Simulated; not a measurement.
# SiN (doublet): one geometry, many settings at distance Si1–N2 = 2.174 Å

Aim: run SiN (doublet) at one geometry under a spread of methods and options, and see what each costs and gives.

Computed with an electronic-structure code, Gaussian basis. Level: the settings change from run to run.

27 further runs of the same task are left out: 6 for a known fault of the program, 12 that didn't finish, 9 set aside as unsound or not needed.

### Step 1. The system

The geometry derives from a PBE0/def2-TZVP stationary point (not a proven minimum). One bond is set to the value named and the two fragments are kept rigid.

2 atoms, charge 0, spin multiplicity 2.

Atoms are counted from 1 here; the program's logs count them from 0.

No contacts short enough for the rule that draws bonds.

### Step 2. NEVPT2(5,6)/def2-SVP

in.yaml

```yaml
crystal:
  periodic: [false, false, false]
  atoms:
    - {symbol: Si, position_ang: [0.000000, 0.000000, 0.000000]}
    - {symbol: N, position_ang: [0.000000, 0.000000, 2.174000]}
basis:
  gaussian: {orbitals: def2-SVP, fitting: {mean_field: def2-universal-jkfit}}
magnetization: {spin_polarized: false, initial_magnetization: 1}
correlation: {method: sc_nevpt2, electrons: outside_noble_gas, active_space: {window: {electrons: 5, orbitals: 6}}}
scf: {lower_state_search: full}
output: {forces: true}
```

Started as:

```sh
$ dft run in.yaml --threads 1 --pin off --events-out ev --progress --plain --max-ram 2393MiB
```

Standard output:

```text
Functional definition: HF
  name "HF"
  cite "Fock, Z. Phys. 61, 126 (1930) doi:10.1007/BF01340294"
  parent pbe
  exchange = exact_x
  correlation = 0
205 factors; integrals over basis functions are off by at most 7.5e-2 eV
mean field evaluation 1: about -9328.6011 eV, gradient 3.4e1 eV
mean field evaluation 2: about -9304.0422 eV, gradient 8.5e1 eV
mean field evaluation 4: about -9333.1462 eV, gradient 2.7e0 eV
mean field evaluation 8: about -9333.5114 eV, gradient 9.2e-1 eV
mean field evaluation 16: about -9326.8166 eV, gradient 3.6e1 eV
mean field evaluation 32: about -9331.5994 eV, gradient 7.3e0 eV
mean field evaluation 64: about -9333.4540 eV, gradient 2.2e0 eV
mean field evaluation 96: about -9329.2388 eV, gradient 8.9e-1 eV
mean field evaluation 128: about -9328.5054 eV, gradient 1.4e1 eV
mean field evaluation 160: about -9333.0329 eV, gradient 9.0e0 eV
mean field -9333.53627050 eV, -343.0011314427 hartree, gradient 8.8e-7 eV, S^2 0.750000; 19 other end points of the search recorded, 0 dependent functions left out
reference -9333.53627050 eV, -343.0011314427 hartree; 11, 10 occupied and 21, 22 virtual orbitals, 205 factors
state -9337.35312719 eV, -343.1413983391 hartree
state -9337.35312719 eV, -343.1413983391 hartree; corrected -9340.82645425 eV, -343.2690407542 hartree
the calculation of the forces begins
Total energy: -9340.82645425 eV, -343.2690407542 hartree
Atom 0 at     0.000000     0.000000     0.000000 Å, force     0.000000    -0.000000     4.001252 eV/Å
Atom 1 at     0.000000     0.000000     2.174000 Å, force    -0.000000     0.000000    -4.001252 eV/Å
Dipole moment:     0.000000    -0.000000    -0.436390 e Å
```

It took 1.2 s on 1 thread of Arm Neoverse V2, shared host.

From the report: 76 determinants; active occupations 1.91, 1.64, 0.99, 0.36, 0.09, 0.02.

### Step 3. MP2 on ROHF/cc-pVDZ

in.yaml

```yaml
crystal:
  periodic: [false, false, false]
  atoms:
    - {symbol: Si, position_ang: [0.000000, 0.000000, 0.000000]}
    - {symbol: N, position_ang: [0.000000, 0.000000, 2.174000]}
basis:
  gaussian: {orbitals: cc-pVDZ}
magnetization: {spin_polarized: false, initial_magnetization: 1}
correlation: {method: mp2, electrons: outside_noble_gas}
```

Same command.

Standard output (excerpt; [...] marks lines left out):

```text
Functional definition: HF
  name "HF"
  cite "Fock, Z. Phys. 61, 126 (1930) doi:10.1007/BF01340294"
  parent pbe
[...]
321 factors; integrals over basis functions are off by at most 7.7e-4 eV
[...]
mean field -9337.67239354 eV, -343.1531311609 hartree, gradient 1.9e-6 eV, S^2 0.750000; 16 other end points of the search recorded, 0 dependent functions left out
[...]
unrestricted determinant -9340.23155867 eV, -343.2471787447 hartree, S^2 1.8845
6 core orbitals not correlated: weight in the atoms' cores, before any rotation towards them, 1.000 or more for the frozen orbitals, at most 0.000 for the correlated occupied ones
reference -9337.67239354 eV, -343.1531311609 hartree; 5, 4 occupied and 21, 22 virtual orbitals, 321 factors
second order -7.05146712 eV of doubles, -0.07558923 eV of singles
Total energy: -9344.79944989 eV, -343.4150456510 hartree
```

Wall time 0.6 s (1 thread of Arm Neoverse V2, shared host).

### Step 4. BCCD on ROHF/6-31G

Edit in.yaml of step 3 so:

```diff
@@ -6,4 +6,4 @@
 basis:
-  gaussian: {orbitals: cc-pVDZ}
+  gaussian: {orbitals: 6-31G}
 magnetization: {spin_polarized: false, initial_magnetization: 1}
-correlation: {method: mp2, electrons: outside_noble_gas}
+correlation: {method: bccd, electrons: outside_noble_gas}
```

Launched as before.

Standard output (excerpt; [...] marks lines left out):

```text
Functional definition: HF
  name "HF"
  cite "Fock, Z. Phys. 61, 126 (1930) doi:10.1007/BF01340294"
  parent pbe
[...]
272 factors; integrals over basis functions are off by at most 1.6e-4 eV
[...]
mean field -9336.54577522 eV, -343.1117287013 hartree, gradient 2.2e-6 eV, S^2 0.750000; 21 other end points of the search recorded, 0 dependent functions left out
[...]
determinant -9336.54577522 eV, -343.1117287013 hartree, with singles and doubles -9342.06060580 eV, -343.3143949870 hartree
determinant -9336.44400192 eV, -343.1079886016 hartree, with singles and doubles -9341.50998718 eV, -343.2941601260 hartree
determinant -9336.07362403 eV, -343.0943774652 hartree, with singles and doubles -9341.31488127 eV, -343.2869901160 hartree
determinant -9335.62672351 eV, -343.0779541739 hartree, with singles and doubles -9339.19518664 eV, -343.2090927750 hartree
[...]
determinant -9335.31546936 eV, -343.0665157950 hartree, with singles and doubles -9341.62648093 eV, -343.2984411923 hartree
determinant -9335.02438535 eV, -343.0558186546 hartree, with singles and doubles -9341.50949669 eV, -343.2941421009 hartree
unrestricted determinant -9339.23015957 eV, -343.2103780067 hartree, S^2 2.5810
6 core orbitals not correlated: weight in the atoms' cores, before any rotation towards them, 1.000 or more for the frozen orbitals, at most 0.000 for the correlated occupied ones
reference -9336.54577522 eV, -343.1117287013 hartree; 5, 4 occupied and 11, 12 virtual orbitals, 272 factors
second order -5.29015529 eV of doubles, -0.02199991 eV of singles
cycle   1  -5.44951659 eV  change    1.0e-1 eV  update   6.0e-2
[...]
cycle  21  -5.58902952 eV  change    2.0e-6 eV  update   3.4e-6
WARN: the results are in doubt because among natural orbitals full CI differs from the method by -0.222 eV
Total energy: -9342.13480474 eV, -343.3171217478 hartree
In doubt: among natural orbitals full CI differs from the method by -0.222 eV
```

It took 1.7 s on 1 thread of Arm Neoverse V2, shared host.

From the report: correlation -5.5890 eV; largest double amplitude 0.23. Mind the lines of doubt at the end of the log.

### Step 5. BCCD/6-31G

in.yaml

```yaml
crystal:
  periodic: [false, false, false]
  atoms:
    - {symbol: Si, position_ang: [0.000000, 0.000000, 0.000000]}
    - {symbol: N, position_ang: [0.000000, 0.000000, 2.174000]}
basis:
  gaussian: {orbitals: 6-31G}
magnetization: {spin_polarized: true, initial_magnetization: 1}
hamiltonian: {xc: {name: PBE0}}
correlation: {method: bccd, electrons: all, diis_vectors: 12}
```

The command is unchanged.

Standard output (excerpt; [...] marks lines left out):

```text
Functional definition: PBE0
  name "PBE0"
  cite "Adamo & Barone, J. Chem. Phys. 110, 6158 (1999) doi:10.1063/1.478522"
  cite "Perdew, Burke & Ernzerhof, Phys. Rev. Lett. 77, 3865 (1996) doi:10.1103/PhysRevLett.77.3865"
  parent pbe
[...]
272 factors; integrals over basis functions are off by at most 1.6e-4 eV
[...]
mean field -9355.80551558 eV, -343.8195111047 hartree, gradient 1.6e-6 eV, S^2 1.480664; 5 other end points of the search recorded, 0 dependent functions left out
reference -9338.41658484 eV, -343.1804796868 hartree; 11, 10 occupied and 11, 12 virtual orbitals, 272 factors
second order -3.30830433 eV of doubles, -0.35672995 eV of singles
cycle   1  -3.48316908 eV  change    1.9e-1 eV  update   1.1e-1
[...]
cycle  19  -3.83745377 eV  change    1.1e-5 eV  update   1.1e-5
WARN: the results are in doubt because among natural orbitals full CI differs from the method by -0.232 eV
Total energy: -9342.25403861 eV, -343.3215035116 hartree
In doubt: among natural orbitals full CI differs from the method by -0.232 eV
```

It took 1.7 s on 1 thread of Arm Neoverse V2, shared host.

From the report: ⟨S²⟩ of the determinant 1.481 (pure doublet: 0.75); correlation -3.8375 eV; largest double amplitude 0.23. The determinant is far from a pure spin state, so its energy mixes those of several spin states (harmless only where they are near-degenerate, as at dissociation). The program marks this result as in doubt; its last lines say why.

### Step 6. NEVPT4(SD)(3,8)/6-31G

in.yaml

```yaml
crystal:
  periodic: [false, false, false]
  atoms:
    - {symbol: Si, position_ang: [0.000000, 0.000000, 0.000000]}
    - {symbol: N, position_ang: [0.000000, 0.000000, 2.174000]}
basis:
  gaussian: {orbitals: 6-31G}
magnetization: {spin_polarized: false, initial_magnetization: 1}
hamiltonian: {pseudopotentials: {relativity: none}}
correlation: {method: fic_nevpt4_sd, electrons: valence, active_space: {window: {electrons: 3, orbitals: 8}}}
accuracy: high
```

Same command.

Standard output (excerpt; [...] marks lines left out):

```text
Functional definition: HF
  name "HF"
  cite "Fock, Z. Phys. 61, 126 (1930) doi:10.1007/BF01340294"
  parent pbe
[...]
459 factors; integrals over basis functions are off by at most 3.5e-9 eV
[...]
mean field -9336.54582841 eV, -343.1117306560 hartree, gradient 6.4e-8 eV, S^2 0.750000; 17 other end points of the search recorded, 0 dependent functions left out
reference -9336.54582841 eV, -343.1117306560 hartree; 11, 10 occupied and 11, 12 virtual orbitals, 459 factors
state -9339.18595717 eV, -343.2087535984 hartree
state -9339.18595717 eV, -343.2087535984 hartree; corrected -9342.16914375 eV, -343.3183836832 hartree
Total energy: -9342.16914375 eV, -343.3183836832 hartree
```

It took 4.8 s on 1 thread of Arm Neoverse V2, shared host.

From the report: 154 determinants; active occupations 1.53, 0.98, 0.47, 0.02, 0.00, 0.00, 0.00, 0.00.

### Step 7. NEVPT2(9,6)/6-31G

in.yaml

```yaml
crystal:
  periodic: [false, false, false]
  atoms:
    - {symbol: Si, position_ang: [0.000000, 0.000000, 0.000000]}
    - {symbol: N, position_ang: [0.000000, 0.000000, 2.174000]}
basis:
  gaussian: {orbitals: 6-31G}
magnetization: {spin_polarized: false, initial_magnetization: 1}
correlation: {method: sc_nevpt2, electrons: all, active_space: {window: {electrons: 9, orbitals: 6}}}
output: {forces: true}
```

Launched as before.

Standard output (excerpt; [...] marks lines left out):

```text
Functional definition: HF
  name "HF"
  cite "Fock, Z. Phys. 61, 126 (1930) doi:10.1007/BF01340294"
  parent pbe
[...]
272 factors; integrals over basis functions are off by at most 1.6e-4 eV
[...]
mean field -9336.54577522 eV, -343.1117287013 hartree, gradient 2.2e-6 eV, S^2 0.750000; 17 other end points of the search recorded, 0 dependent functions left out
reference -9336.54577522 eV, -343.1117287013 hartree; 11, 10 occupied and 11, 12 virtual orbitals, 272 factors
state -9338.99429270 eV, -343.2017100590 hartree
state -9338.99429270 eV, -343.2017100590 hartree; corrected -9341.27079177 eV, -343.2853698567 hartree
state -9337.26828216 eV, -343.1382803417 hartree
state -9337.26828216 eV, -343.1382803417 hartree; corrected -9339.57703937 eV, -343.2231256040 hartree
state -9338.99429270 eV, -343.2017100590 hartree; corrected -9341.27079177 eV, -343.2853698567 hartree
[...]
Total energy: -9341.27079177 eV, -343.2853698567 hartree
Atom 0 at     0.000000     0.000000     0.000000 Å, force    -0.000000     0.000000     3.718290 eV/Å
Atom 1 at     0.000000     0.000000     2.174000 Å, force     0.000000     0.000000    -3.718290 eV/Å
Dipole moment:    -0.000000     0.000000    -0.525745 e Å
```

Run time: 0.84 s. Hardware: 1 thread of Arm Neoverse V2, shared host.

From the report: 17 determinants; active occupations 2.00, 2.00, 2.00, 1.48, 1.00, 0.52.

### Step 8. MRCISD+Q(relaxed)(5,5)/6-31G

in.yaml

```yaml
crystal:
  periodic: [false, false, false]
  atoms:
    - {symbol: Si, position_ang: [0.000000, 0.000000, 0.000000]}
    - {symbol: N, position_ang: [0.000000, 0.000000, 2.174000]}
basis:
  gaussian: {orbitals: 6-31G}
magnetization: {spin_polarized: false, initial_magnetization: 1}
correlation: {method: fic_mrcisd_q_relaxed, electrons: outside_noble_gas, active_space: {window: {electrons: 5, orbitals: 5}}}
accuracy: high
```

Launched as before.

Standard output (excerpt; [...] marks lines left out):

```text
Functional definition: HF
  name "HF"
  cite "Fock, Z. Phys. 61, 126 (1930) doi:10.1007/BF01340294"
  parent pbe
[...]
459 factors; integrals over basis functions are off by at most 3.5e-9 eV
[...]
mean field -9336.54582841 eV, -343.1117306560 hartree, gradient 6.4e-8 eV, S^2 0.750000; 17 other end points of the search recorded, 0 dependent functions left out
reference -9336.54582841 eV, -343.1117306560 hartree; 11, 10 occupied and 11, 12 virtual orbitals, 459 factors
state -9340.21783526 eV, -343.2466744187 hartree
contracted CI cycle   1: correlation 0.00000000 eV, 0.0000000000 hartree, residual 1.04e1 eV
contracted CI cycle   2: correlation -1.96272773 eV, -0.0721289136 hartree, residual 2.55e0 eV
contracted CI cycle   3: correlation -2.10330795 eV, -0.0772951414 hartree, residual 9.92e-1 eV
contracted CI cycle   4: correlation -2.12817321 eV, -0.0782089228 hartree, residual 5.25e-1 eV
[...]
contracted CI cycle  20: correlation -2.87253080 eV, -0.1055635599 hartree, residual 4.24e-5 eV
contracted CI cycle  21: correlation -2.87253080 eV, -0.1055635599 hartree, residual 2.01e-5 eV
contracted CI cycle  22: correlation -2.87253080 eV, -0.1055635599 hartree, residual 9.46e-6 eV
contracted CI cycle  23: correlation -2.87253080 eV, -0.1055635599 hartree, residual 4.90e-6 eV
contracted CI cycle  24: correlation -2.87253080 eV, -0.1055635599 hartree, residual 2.58e-6 eV
state -9339.37281922 eV, -343.2156206521 hartree; corrected -9342.51306545 eV, -343.3310225723 hartree
state -9339.37281922 eV, -343.2156206521 hartree; corrected -9342.51306545 eV, -343.3310225723 hartree
the orbitals are reached from a further start. From the first start the search ends at -9340.21782112 eV, -343.2466738990 hartree
WARN: the results are in doubt because another end's mean lies 0.845 eV lower, and its corrected mean 0.006 eV higher
Total energy: -9342.51306545 eV, -343.3310225723 hartree
In doubt: another end's mean lies 0.845 eV lower, and its corrected mean 0.006 eV higher
```

Run time: 2.3 s. Hardware: 1 thread of Arm Neoverse V2, shared host.

From the report: 24 determinants; active occupations 1.96, 1.50, 0.99, 0.50, 0.05. The program marks this result as in doubt; its last lines say why.

### Step 9. BCCD(T) on UHF/STO-3G

in.yaml

```yaml
crystal:
  periodic: [false, false, false]
  atoms:
    - {symbol: Si, position_ang: [0.000000, 0.000000, 0.000000]}
    - {symbol: N, position_ang: [0.000000, 0.000000, 2.174000]}
basis:
  gaussian: {orbitals: STO-3G}
magnetization: {spin_polarized: true, initial_magnetization: 1}
correlation: {method: bccd_t, electrons: outside_noble_gas}
```

The command is unchanged.

Standard output (excerpt; [...] marks lines left out):

```text
Functional definition: HF
  name "HF"
  cite "Fock, Z. Phys. 61, 126 (1930) doi:10.1007/BF01340294"
  parent pbe
[...]
156 factors; integrals over basis functions are off by at most 3.0e-5 eV
[...]
mean field -9230.35484281 eV, -339.2092839139 hartree, gradient 1.0e-6 eV, S^2 2.056164; 21 other end points of the search recorded, 0 dependent functions left out
determinant -9230.35484281 eV, -339.2092839139 hartree, with singles and doubles -9231.67430360 eV, -339.2577732038 hartree
determinant -9229.77319212 eV, -339.1879086453 hartree, with singles and doubles -9230.62694337 eV, -339.2192834250 hartree
determinant -9228.76532319 eV, -339.1508701454 hartree, with singles and doubles -9230.97847908 eV, -339.2322021242 hartree
determinant -9228.47311113 eV, -339.1401315503 hartree, with singles and doubles -9230.41614678 eV, -339.2115367934 hartree
[...]
determinant -9227.13776275 eV, -339.0910584025 hartree, with singles and doubles -9229.77898621 eV, -339.1881215743 hartree
determinant -9226.96955123 eV, -339.0848767432 hartree, with singles and doubles -9229.17124743 eV, -339.1657875863 hartree
determinant -9226.87808556 eV, -339.0815154416 hartree, with singles and doubles -9228.20171109 eV, -339.1301577827 hartree
6 core orbitals not correlated: weight in the atoms' cores, before any rotation towards them, 1.000 or more for the frozen orbitals, at most 0.000 for the correlated occupied ones
reference -9230.35484281 eV, -339.2092839139 hartree; 5, 4 occupied and 3, 4 virtual orbitals, 156 factors
second order -0.55873534 eV of doubles, -0.00000000 eV of singles
cycle   1  -1.34246909 eV  change   -2.3e-2 eV  update   3.3e-2
[...]
cycle  29  -1.40914507 eV  change   -5.0e-6 eV  update   2.1e-6
perturbative correction -0.07497980 eV, -0.0027554569 hartree
Total energy: -9231.83896768 eV, -339.2638244970 hartree
```

Wall time 0.81 s (1 thread of Arm Neoverse V2, shared host).

From the report: ⟨S²⟩ of the determinant 2.056 (pure doublet: 0.75); correlation -1.4841 eV; largest double amplitude 0.36. The determinant is far from a pure spin state, so its energy mixes those of several spin states (harmless only where they are near-degenerate, as at dissociation).

### Step 10. NEVPT4(SD)(3,3)/6-31G

in.yaml

```yaml
crystal:
  periodic: [false, false, false]
  atoms:
    - {symbol: Si, position_ang: [0.000000, 0.000000, 0.000000]}
    - {symbol: N, position_ang: [0.000000, 0.000000, 2.174000]}
basis:
  gaussian: {orbitals: 6-31G}
magnetization: {spin_polarized: false, initial_magnetization: 1}
correlation: {method: fic_nevpt4_sd, electrons: outside_noble_gas, active_space: {window: {electrons: 3, orbitals: 3}}}
```

The command is unchanged.

Standard output (excerpt; [...] marks lines left out):

```text
Functional definition: HF
  name "HF"
  cite "Fock, Z. Phys. 61, 126 (1930) doi:10.1007/BF01340294"
  parent pbe
[...]
272 factors; integrals over basis functions are off by at most 1.6e-4 eV
[...]
mean field -9336.54577522 eV, -343.1117287013 hartree, gradient 2.2e-6 eV, S^2 0.750000; 17 other end points of the search recorded, 0 dependent functions left out
reference -9336.54577522 eV, -343.1117287013 hartree; 11, 10 occupied and 11, 12 virtual orbitals, 272 factors
state -9338.96217022 eV, -343.2005295798 hartree
state -9338.96217022 eV, -343.2005295798 hartree; corrected -9342.19290705 eV, -343.3192569683 hartree
state -9336.77333449 eV, -343.1200913501 hartree
state -9336.77333449 eV, -343.1200913501 hartree; corrected -9340.39956406 eV, -343.2533528288 hartree
state -9338.96217022 eV, -343.2005295798 hartree; corrected -9342.19290705 eV, -343.3192569683 hartree
Total energy: -9342.19290705 eV, -343.3192569683 hartree
```

Run time: 0.87 s. Hardware: 1 thread of Arm Neoverse V2, shared host.

From the report: 5 determinants; active occupations 1.46, 1.00, 0.54.

### Step 11. The runs in one table

Where basis and cores are those of an earlier FCI/6-31G run (-9342.5147 eV), and the state is the same kind, the miss against it is given. † marks a result that the program doubts.

```tsv
level	correlated	functions	energy (eV)	from FCI (meV)	time
NEVPT2(5,6)/def2-SVP	outside noble gas	32	-9340.8265		1.2 s
MP2 on ROHF/cc-pVDZ	outside noble gas	32	-9344.7994		0.6 s
BCCD on ROHF/6-31G †	outside noble gas	22	-9342.1348	379.9	1.7 s
BCCD/6-31G (on PBE0 orbitals) †	all	22	-9342.2540		1.7 s
NEVPT4(SD)(3,8)/6-31G	valence	22	-9342.1691		4.8 s
NEVPT2(9,6)/6-31G	all	22	-9341.2708		0.84 s
MRCISD+Q(relaxed)(5,5)/6-31G †	outside noble gas	22	-9342.5131	1.6	2.3 s
BCCD(T) on UHF/STO-3G	outside noble gas	14	-9231.8390		0.81 s
NEVPT4(SD)(3,3)/6-31G	outside noble gas	22	-9342.1929	321.8	0.87 s
```

### Step 12. Summary of results

| quantity | value |
| --- | --- |
| runs | 9 |
| quickest | MP2 on ROHF/cc-pVDZ, 0.6 s |
| slowest | NEVPT4(SD)(3,8)/6-31G, 4.8 s |

What this shows: Total energies in different bases, with other cores or another treatment of relativity can't be set against each other. NEVPT4(SD)(3,8)/6-31G took 8 times as long as MP2 on ROHF/cc-pVDZ; the jobs differ in more than the method. Among the correlated runs with a miss given, it spans +2 to +380 meV.
